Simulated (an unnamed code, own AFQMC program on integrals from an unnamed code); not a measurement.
**C₂ (singlet): AFQMC on the coupled-cluster ladder, cc-pVQZ**

Aim: compute C₂ (singlet) with auxiliary-field quantum Monte Carlo on the same integrals as coupled cluster, and set the energies side by side.

unnamed code, Gaussian basis, and an in-house AFQMC program on its integrals; all values are calculated.

Plan: PBE (unrestricted); CCSD(T) on RHF; r2SCAN (unrestricted); PBE0 (unrestricted); CCSDT(Q) on RHF; B3LYP (unrestricted); CCSD(T) on RHF; wB97M-V (unrestricted); B2PLYP (unrestricted); CCSD(T) on RHF; Phaseless AFQMC, CISD trial on RHF; Phaseless AFQMC, single-determinant trial on RHF; UHF; CCSDT(Q) on UHF; Phaseless AFQMC, single-determinant trial on UHF.

4 further runs of the same task are left out: 1 for a known fault of the program, 3 that didn't finish.

## 1. The system

The geometry is a PBE0/def2-TZVP stationary point (not a proven minimum).

2 atoms, charge 0, spin multiplicity 1.

Atoms are counted from 1 here; the program's logs count them from 0.

Bond lengths: C1–C2 1.246 Å.

Coordinates:

```xyz
2

C     0.0000    0.0000    0.0000
C     0.0000    0.0000    1.2462
```

## 2. PBE (unrestricted)

The input, in.yaml:

```yaml
crystal:
  periodic: [false, false, false]
  atoms:
    - {symbol: C, position_ang: [0.000000, 0.000000, 0.000000]}
    - {symbol: C, position_ang: [0.000000, 0.000000, 1.246204]}
basis:
  gaussian: {orbitals: cc-pVQZ}
magnetization: {spin_polarized: true, initial_magnetization: 0}
hamiltonian: {xc: {name: PBE}}
output: {orbitals: {seedname: orbitals}}
```

Command:

```bash
$ dft run in.yaml --threads 1 --pin off --events-out ev --progress --plain --max-ram 8192MiB --backend cpu
```

Standard output:

```text
Functional definition: PBE
  name "PBE"
  cite "Perdew, Burke & Ernzerhof, Phys. Rev. Lett. 77, 3865 (1996) doi:10.1103/PhysRevLett.77.3865"
  parent pbe
  parameter kappa = 0.804
  parameter beta = 0.06672455060314922
  exchange = pbe_x(kappa = kappa, mu = beta*pi^2/3)
  correlation = pbe_c(beta = beta)
344 factors; their error is unknown
mean field evaluation 1: about -2060.2264 eV, gradient 2.5e1 eV
mean field evaluation 2: about -2057.5542 eV, gradient 2.7e1 eV
mean field evaluation 4: about -2063.2898 eV, gradient 1.1e0 eV
mean field evaluation 8: about -2063.2898 eV, gradient 1.1e0 eV
mean field evaluation 16: about -2063.4166 eV, gradient 9.7e-1 eV
mean field evaluation 32: about -2063.5425 eV, gradient 1.6e-2 eV
mean field evaluation 64: about -2060.2264 eV, gradient 2.5e1 eV
mean field evaluation 96: about -2063.1534 eV, gradient 8.3e0 eV
mean field evaluation 128: about -2063.2919 eV, gradient 1.8e-4 eV
mean field evaluation 160: about -2063.5963 eV, gradient 1.4e0 eV
mean field -2063.76328772 eV, -75.8419019547 hartree, gradient 1.0e-5 eV, S^2 0.869900; 19 other end points of the search recorded, 0 dependent functions left out
reference -2063.76331092 eV, -75.8419028072 hartree; 6, 6 occupied and 104, 104 virtual orbitals, 344 factors
Total energy: -2063.76331092 eV, -75.8419028072 hartree
```

It took 7.5 s on 1 thread of AMD EPYC 7R13 (Zen 3), shared host; peak memory 0.73 GiB.

From the report: ⟨S²⟩ of the determinant 0.870 (pure singlet: 0.00). The determinant is far from a pure spin state, so its energy mixes those of several spin states (harmless only where they are near-degenerate, as at dissociation).

## 3. CCSD(T) on RHF

The input, in.yaml:

```yaml
crystal:
  periodic: [false, false, false]
  atoms:
    - {symbol: C, position_ang: [0.000000, 0.000000, 0.000000]}
    - {symbol: C, position_ang: [0.000000, 0.000000, 1.246204]}
basis:
  gaussian: {orbitals: cc-pVQZ}
magnetization: {spin_polarized: false}
correlation: {method: ccsd_t, electrons: outside_noble_gas, hamiltonian_folder: ham}
```

Command:

```bash
$ dft run in.yaml --threads 1 --pin off --events-out ev --progress --plain --max-ram 24576MiB --backend cuda --devices 0, --max-vram 18GiB
```

Standard output, cut to the lines that bear on the results:

```text
Functional definition: HF
  name "HF"
  cite "Fock, Z. Phys. 61, 126 (1930) doi:10.1007/BF01340294"
  parent pbe
[...]
660 factors; integrals over basis functions are off by at most 8.4e-4 eV
[...]
mean field -2052.91045678 eV, -75.4430677738 hartree, gradient 1.4e-6 eV, S^2 0.000000; 10 other end points of the search recorded, 0 dependent functions left out; unrestricted orbitals would lower it
[...]
determinant -2052.91045678 eV, -75.4430677738 hartree, with singles and doubles -2060.29888971 eV, -75.7145876761 hartree
determinant -2051.89381687 eV, -75.4057069464 hartree, with singles and doubles -2061.96515517 eV, -75.7758218025 hartree
determinant -2052.91045678 eV, -75.4430677738 hartree, with singles and doubles -2060.09208809 eV, -75.7069878569 hartree
determinant -2051.89381687 eV, -75.4057069464 hartree, with singles and doubles -2061.69052507 eV, -75.7657293323 hartree
[...]
unrestricted determinant -2055.15365292 eV, -75.5255037117 hartree, S^2 1.6834
2 core orbitals not correlated: weight in the atoms' cores, before any rotation towards them, 1.000 or more for the frozen orbitals, at most 0.000 for the correlated occupied ones
reference -2051.89381687 eV, -75.4057069464 hartree; 4, 4 occupied and 104, 104 virtual orbitals, 660 factors
second order -10.11313103 eV of doubles, -0.00000000 eV of singles
cycle   1  -8.58193372 eV  change     1.4e0 eV  update   1.8e-1
[...]
cycle  12  -9.79513833 eV  change   -4.3e-6 eV  update   2.1e-6
perturbative correction -0.95646591 eV, -0.0351494738 hartree
WARN: the results are in doubt because among natural orbitals full CI differs from the method by -0.081 eV
Total energy: -2062.64542111 eV, -75.8008211144 hartree
In doubt: among natural orbitals full CI differs from the method by -0.081 eV
```

It took 13 s on 1 × NVIDIA H100 80GB HBM3 with 1 thread of AMD EPYC 7R13 (Zen 3), shared host; peak host memory 0.83 GiB.

From the report: correlation -10.7516 eV; T1 0.039; largest double amplitude 0.28. Mind the lines of doubt at the end of the log.

This run also writes the integrals to the folder ham.

## 4. r2SCAN (unrestricted)

The input, in.yaml:

```yaml
crystal:
  periodic: [false, false, false]
  atoms:
    - {symbol: C, position_ang: [0.000000, 0.000000, 0.000000]}
    - {symbol: C, position_ang: [0.000000, 0.000000, 1.246204]}
basis:
  gaussian: {orbitals: cc-pVQZ}
magnetization: {spin_polarized: true, initial_magnetization: 0}
hamiltonian: {xc: {name: r2SCAN}}
```

Command:

```bash
$ dft run in.yaml --threads 1 --pin off --events-out ev --progress --plain --max-ram 8192MiB --backend cpu
```

Standard output, cut to the lines that bear on the results:

```text
Functional definition: r2SCAN
  name "r2SCAN"
  cite "Furness, Kaplan, Ning, Perdew & Sun, J. Phys. Chem. Lett. 11, 8208 (2020) doi:10.1021/acs.jpclett.0c02405"
  cite "Furness, Kaplan, Ning, Perdew & Sun, J. Phys. Chem. Lett. 11, 9248 (2020) doi:10.1021/acs.jpclett.0c03077"
  parent r2scan
[...]
344 factors; their error is unknown
[...]
mean field -2065.21347473 eV, -75.8951953443 hartree, gradient 1.0e-5 eV, S^2 1.019186; 15 other end points of the search recorded, 0 dependent functions left out
reference -2065.21348347 eV, -75.8951956654 hartree; 6, 6 occupied and 104, 104 virtual orbitals, 344 factors
Total energy: -2065.21348347 eV, -75.8951956654 hartree
```

It took 14 s on 1 thread of AMD EPYC 7R13 (Zen 3), shared host; peak memory 0.73 GiB.

From the report: ⟨S²⟩ of the determinant 1.019 (pure singlet: 0.00). The determinant is far from a pure spin state, so its energy mixes those of several spin states (harmless only where they are near-degenerate, as at dissociation).

## 5. PBE0 (unrestricted)

Edit in.yaml of step 4 so:

```diff
@@ -8,2 +8,3 @@
 magnetization: {spin_polarized: true, initial_magnetization: 0}
-hamiltonian: {xc: {name: r2SCAN}}
+hamiltonian: {xc: {name: PBE0}}
+output: {orbitals: {seedname: orbitals}}
```

Same command.

Standard output, cut to the lines that bear on the results:

```text
Functional definition: PBE0
  name "PBE0"
  cite "Adamo & Barone, J. Chem. Phys. 110, 6158 (1999) doi:10.1063/1.478522"
  cite "Perdew, Burke & Ernzerhof, Phys. Rev. Lett. 77, 3865 (1996) doi:10.1103/PhysRevLett.77.3865"
  parent pbe
[...]
366 factors; their error is unknown
[...]
mean field -2063.64657125 eV, -75.8376127035 hartree, gradient 6.9e-6 eV, S^2 1.019977; 10 other end points of the search recorded, 0 dependent functions left out
reference -2063.64658925 eV, -75.8376133651 hartree; 6, 6 occupied and 104, 104 virtual orbitals, 366 factors
Total energy: -2063.64658925 eV, -75.8376133651 hartree
```

It took 4.9 s on 1 thread of AMD EPYC 7R13 (Zen 3), shared host; peak memory 0.73 GiB.

From the report: ⟨S²⟩ of the determinant 1.020 (pure singlet: 0.00). The determinant is far from a pure spin state, so its energy mixes those of several spin states (harmless only where they are near-degenerate, as at dissociation).

## 6. CCSDT(Q) on RHF

The input, in.yaml:

```yaml
crystal:
  periodic: [false, false, false]
  atoms:
    - {symbol: C, position_ang: [0.000000, 0.000000, 0.000000]}
    - {symbol: C, position_ang: [0.000000, 0.000000, 1.246204]}
basis:
  gaussian: {orbitals: cc-pVQZ}
magnetization: {spin_polarized: false}
correlation: {method: ccsdt_q, electrons: outside_noble_gas}
```

Command:

```bash
$ dft run in.yaml --threads 1 --pin off --events-out ev --progress --plain --max-ram 24576MiB --backend cuda --devices 0, --max-vram 18GiB
```

Standard output, cut to the lines that bear on the results:

```text
Functional definition: HF
  name "HF"
  cite "Fock, Z. Phys. 61, 126 (1930) doi:10.1007/BF01340294"
  parent pbe
[...]
1317 factors; integrals over basis functions are off by at most 1.4e-7 eV
[...]
mean field -2052.91045696 eV, -75.4430677806 hartree, gradient 2.5e-6 eV, S^2 0.000000; 10 other end points of the search recorded, 0 dependent functions left out; unrestricted orbitals would lower it
determinant -2052.91045696 eV, -75.4430677806 hartree, with singles and doubles -2060.29889926 eV, -75.7145880271 hartree
determinant -2051.89381649 eV, -75.4057069325 hartree, with singles and doubles -2061.96515858 eV, -75.7758219275 hartree
determinant -2052.91045696 eV, -75.4430677806 hartree, with singles and doubles -2060.09208523 eV, -75.7069877517 hartree
determinant -2051.89381649 eV, -75.4057069325 hartree, with singles and doubles -2061.69052006 eV, -75.7657291483 hartree
[...]
unrestricted determinant -2055.15365225 eV, -75.5255036868 hartree, S^2 1.6834
2 core orbitals not correlated: weight in the atoms' cores, before any rotation towards them, 1.000 or more for the frozen orbitals, at most 0.000 for the correlated occupied ones
reference -2051.89381649 eV, -75.4057069325 hartree; 4, 4 occupied and 104, 104 virtual orbitals, 1317 factors
second order -10.11313694 eV of doubles, -0.00000000 eV of singles
cycle   1  -8.58192879 eV  change     1.4e0 eV  update   2.0e-1
[...]
cycle  21  -10.68548118 eV  change    1.4e-7 eV  update   8.3e-8
perturbative correction -0.14868220 eV, -0.0054639702 hartree
WARN: these amplitudes may be one of several solutions (largest doubles amplitude 0.36, level shift 0.39 eV)
Total energy: -2062.72797988 eV, -75.8038550933 hartree
```

Run time: 21 s. Hardware: 1 × NVIDIA H100 80GB HBM3 with 1 thread of AMD EPYC 7R13 (Zen 3), shared host; peak host memory 0.9 GiB.

From the report: correlation -10.8342 eV; T1 0.039; largest double amplitude 0.36. The report flags that the cluster equations may have other roots.

## 7. B3LYP (unrestricted)

Edit in.yaml of step 6 so:

```diff
@@ -7,3 +7,3 @@
   gaussian: {orbitals: cc-pVQZ}
-magnetization: {spin_polarized: false}
-correlation: {method: ccsdt_q, electrons: outside_noble_gas}
+magnetization: {spin_polarized: true, initial_magnetization: 0}
+hamiltonian: {xc: {name: B3LYP}}
```

Command:

```bash
$ dft run in.yaml --threads 1 --pin off --events-out ev --progress --plain --max-ram 8192MiB --backend cpu
```

Standard output, cut to the lines that bear on the results:

```text
Functional definition: B3LYP
  name "B3LYP"
  cite "Stephens, Devlin, Chabalowski & Frisch, J. Phys. Chem. 98, 11623 (1994) doi:10.1021/j100096a001"
  cite "Becke, Phys. Rev. A 38, 3098 (1988) doi:10.1103/PhysRevA.38.3098"
  cite "Lee, Yang & Parr, Phys. Rev. B 37, 785 (1988) doi:10.1103/PhysRevB.37.785"
  cite "Vosko, Wilk & Nusair, Can. J. Phys. 58, 1200 (1980) doi:10.1139/p80-159"
[...]
344 factors; their error is unknown
[...]
mean field -2066.45950609 eV, -75.9409861524 hartree, gradient 5.5e-6 eV, S^2 0.997784; 11 other end points of the search recorded, 0 dependent functions left out
reference -2066.45966125 eV, -75.9409918543 hartree; 6, 6 occupied and 104, 104 virtual orbitals, 344 factors
Total energy: -2066.45966125 eV, -75.9409918543 hartree
```

It took 7 s on 1 thread of AMD EPYC 7R13 (Zen 3), shared host; peak memory 0.73 GiB.

From the report: ⟨S²⟩ of the determinant 0.998 (pure singlet: 0.00). The determinant is far from a pure spin state, so its energy mixes those of several spin states (harmless only where they are near-degenerate, as at dissociation).

## 8. CCSD(T) on RHF

The input, in.yaml:

```yaml
crystal:
  periodic: [false, false, false]
  atoms:
    - {symbol: C, position_ang: [0.000000, 0.000000, 0.000000]}
    - {symbol: C, position_ang: [0.000000, 0.000000, 1.246204]}
basis:
  gaussian: {orbitals: def2-TZVPP}
magnetization: {spin_polarized: false}
correlation: {method: ccsd_t, electrons: outside_noble_gas}
```

Command:

```bash
$ dft run in.yaml --threads 1 --pin off --events-out ev --progress --plain --max-ram 24576MiB --backend cuda --devices 0, --max-vram 18GiB
```

Standard output, cut to the lines that bear on the results:

```text
Functional definition: HF
  name "HF"
  cite "Fock, Z. Phys. 61, 126 (1930) doi:10.1007/BF01340294"
  parent pbe
[...]
392 factors; integrals over basis functions are off by at most 9.0e-4 eV
[...]
mean field -2052.85290705 eV, -75.4409528604 hartree, gradient 2.0e-6 eV, S^2 0.000000; 11 other end points of the search recorded, 0 dependent functions left out; unrestricted orbitals would lower it
determinant -2052.85290705 eV, -75.4409528604 hartree, with singles and doubles -2059.76552096 eV, -75.6949867360 hartree
determinant -2051.83458694 eV, -75.4035302866 hartree, with singles and doubles -2061.44231664 eV, -75.7566078406 hartree
determinant -2052.85290705 eV, -75.4409528604 hartree, with singles and doubles -2059.65586639 eV, -75.6909570049 hartree
determinant -2051.83458694 eV, -75.4035302866 hartree, with singles and doubles -2061.29324865 eV, -75.7511296930 hartree
[...]
unrestricted determinant -2055.09979034 eV, -75.5235242984 hartree, S^2 1.6841
2 core orbitals not correlated: weight in the atoms' cores, before any rotation towards them, 1.000 or more for the frozen orbitals, at most 0.000 for the correlated occupied ones
reference -2051.83458694 eV, -75.4035302866 hartree; 4, 4 occupied and 56, 56 virtual orbitals, 392 factors
second order -9.64077192 eV of doubles, -0.00000000 eV of singles
cycle   1  -8.25568418 eV  change     1.3e0 eV  update   1.8e-1
[...]
cycle  13  -9.45865850 eV  change   -4.9e-6 eV  update   7.0e-7
perturbative correction -0.91082528 eV, -0.0334722115 hartree
WARN: the results are in doubt because among natural orbitals full CI differs from the method by -0.080 eV
Total energy: -2062.20407071 eV, -75.7846017866 hartree
In doubt: among natural orbitals full CI differs from the method by -0.080 eV
```

Wall time 11 s (1 × NVIDIA H100 80GB HBM3 with 1 thread of AMD EPYC 7R13 (Zen 3), shared host); peak host memory 0.79 GiB.

From the report: correlation -10.3695 eV; T1 0.039; largest double amplitude 0.29. The program marks this result as in doubt; its last lines say why.

## 9. wB97M-V (unrestricted)

The input, in.yaml:

```yaml
crystal:
  periodic: [false, false, false]
  atoms:
    - {symbol: C, position_ang: [0.000000, 0.000000, 0.000000]}
    - {symbol: C, position_ang: [0.000000, 0.000000, 1.246204]}
basis:
  gaussian: {orbitals: cc-pVQZ}
magnetization: {spin_polarized: true, initial_magnetization: 0}
hamiltonian: {xc: {name: wB97M-V}}
output: {orbitals: {seedname: orbitals}}
```

Command:

```bash
$ dft run in.yaml --threads 1 --pin off --events-out ev --progress --plain --max-ram 8192MiB --backend cpu
```

Standard output, cut to the lines that bear on the results:

```text
Functional definition: wB97M-V
  name "wB97M-V"
  cite "Mardirossian & Head-Gordon, J. Chem. Phys. 144, 214110 (2016) doi:10.1063/1.4952647"
  cite "Becke, J. Chem. Phys. 107, 8554 (1997) doi:10.1063/1.475007"
  cite "Vydrov & Van Voorhis, J. Chem. Phys. 133, 244103 (2010) doi:10.1063/1.3521275"
  # Of w^i u^j: cxij and so on, Table III.
[...]
  gx(w, u) = 1 - cx + cx01*u + cx10*w
  gss(w, u) = css00 + css04*u^4 + css10*w + css20*w^2 + css43*w^4*u^3
  gos(w, u) = cos00 + cos10*w + (cos20 + cos21*u)*w^2 + (cos60 + cos61*u)*w^6
[...]
      + integral(e_c_pw_mod_opposite_spin*gos(b97_w_opposite, b97_u_opposite)) + vv10(b, c)
344 factors; their error is unknown
78 factors; integrals over basis functions are off by at most 8.3e-5 eV
[...]
mean field -2065.44130612 eV, -75.9035679936 hartree, gradient 9.0e-6 eV, S^2 0.999382; 8 other end points of the search recorded, 0 dependent functions left out
reference -2065.44133545 eV, -75.9035690714 hartree; 6, 6 occupied and 104, 104 virtual orbitals, 344 factors
Total energy: -2065.44133545 eV, -75.9035690714 hartree
```

Wall time 14 s (1 thread of AMD EPYC 7R13 (Zen 3), shared host); peak memory 0.73 GiB.

From the report: ⟨S²⟩ of the determinant 0.999 (pure singlet: 0.00). The determinant is far from a pure spin state, so its energy mixes those of several spin states (harmless only where they are near-degenerate, as at dissociation).

## 10. B2PLYP (unrestricted)

Edit in.yaml of step 9 so:

```diff
@@ -8,3 +8,3 @@
 magnetization: {spin_polarized: true, initial_magnetization: 0}
-hamiltonian: {xc: {name: wB97M-V}}
-output: {orbitals: {seedname: orbitals}}
+hamiltonian: {xc: {name: B2PLYP}}
+correlation: {electrons: outside_noble_gas}
```

The command is unchanged.

Standard output, cut to the lines that bear on the results:

```text
Functional definition: B2PLYP
  name "B2PLYP"
  cite "Grimme, J. Chem. Phys. 124, 034108 (2006) doi:10.1063/1.2148954"
  cite "Becke, Phys. Rev. A 38, 3098 (1988) doi:10.1103/PhysRevA.38.3098"
  cite "Lee, Yang & Parr, Phys. Rev. B 37, 785 (1988) doi:10.1103/PhysRevB.37.785"
[...]
660 factors; integrals over basis functions are off by at most 8.4e-4 eV
[...]
mean field -2062.41425691 eV, -75.7923259869 hartree, gradient 2.1e-6 eV, S^2 1.122478; 12 other end points of the search recorded, 0 dependent functions left out
2 core orbitals not correlated: weight in the atoms' cores, before any rotation towards them, 1.000 or more for the frozen orbitals, at most 0.000 for the correlated occupied ones
reference -2062.41435610 eV, -75.7923296321 hartree; 4, 4 occupied and 104, 104 virtual orbitals, 660 factors
second order -8.17478657 eV of doubles, -0.00000000 eV of singles
Total energy: -2064.62154847 eV, -75.8734424557 hartree
```

Wall time 7 s (1 thread of AMD EPYC 7R13 (Zen 3), shared host); peak memory 0.73 GiB.

From the report: ⟨S²⟩ of the determinant 1.122 (pure singlet: 0.00). The determinant is far from a pure spin state, so its energy mixes those of several spin states (harmless only where they are near-degenerate, as at dissociation).

## 11. CCSD(T) on RHF

The input, in.yaml:

```yaml
crystal:
  periodic: [false, false, false]
  atoms:
    - {symbol: C, position_ang: [0.000000, 0.000000, 0.000000]}
    - {symbol: C, position_ang: [0.000000, 0.000000, 1.246204]}
basis:
  gaussian: {orbitals: "def2-QZVPP.json"}
magnetization: {spin_polarized: false}
correlation: {method: ccsd_t, electrons: outside_noble_gas}
```

Command:

```bash
$ dft run in.yaml --threads 1 --pin off --events-out ev --progress --plain --max-ram 24576MiB --backend cuda --devices 0, --max-vram 18GiB
```

Standard output, cut to the lines that bear on the results:

```text
Functional definition: HF
  name "HF"
  cite "Fock, Z. Phys. 61, 126 (1930) doi:10.1007/BF01340294"
  parent pbe
[...]
700 factors; integrals over basis functions are off by at most 7.8e-4 eV
[...]
mean field -2052.92957809 eV, -75.4437704692 hartree, gradient 1.6e-6 eV, S^2 0.000000; 11 other end points of the search recorded, 0 dependent functions left out; unrestricted orbitals would lower it
[...]
determinant -2052.92957809 eV, -75.4437704692 hartree, with singles and doubles -2060.29636604 eV, -75.7144949330 hartree
determinant -2051.90983927 eV, -75.4062957588 hartree, with singles and doubles -2061.95744218 eV, -75.7755383552 hartree
determinant -2052.92957809 eV, -75.4437704692 hartree, with singles and doubles -2060.09076599 eV, -75.7069392704 hartree
determinant -2051.90983927 eV, -75.4062957588 hartree, with singles and doubles -2061.69066547 eV, -75.7657344919 hartree
[...]
unrestricted determinant -2055.17309655 eV, -75.5262182519 hartree, S^2 1.6843
2 core orbitals not correlated: weight in the atoms' cores, before any rotation towards them, 1.000 or more for the frozen orbitals, at most 0.000 for the correlated occupied ones
reference -2051.90983927 eV, -75.4062957588 hartree; 4, 4 occupied and 108, 108 virtual orbitals, 700 factors
second order -10.09178058 eV of doubles, -0.00000000 eV of singles
cycle   1  -8.55682343 eV  change     1.4e0 eV  update   1.8e-1
[...]
cycle  12  -9.77931297 eV  change   -4.0e-6 eV  update   2.2e-6
perturbative correction -0.95595037 eV, -0.0351305283 hartree
WARN: the results are in doubt because among natural orbitals full CI differs from the method by -0.080 eV
Total energy: -2062.64510261 eV, -75.8008094100 hartree
In doubt: among natural orbitals full CI differs from the method by -0.080 eV
```

Wall time 15 s (1 × NVIDIA H100 80GB HBM3 with 1 thread of AMD EPYC 7R13 (Zen 3), shared host); peak host memory 0.85 GiB.

From the report: correlation -10.7353 eV; T1 0.039; largest double amplitude 0.28. Mind the lines of doubt at the end of the log.

(Part 1 of 2 ends here.)
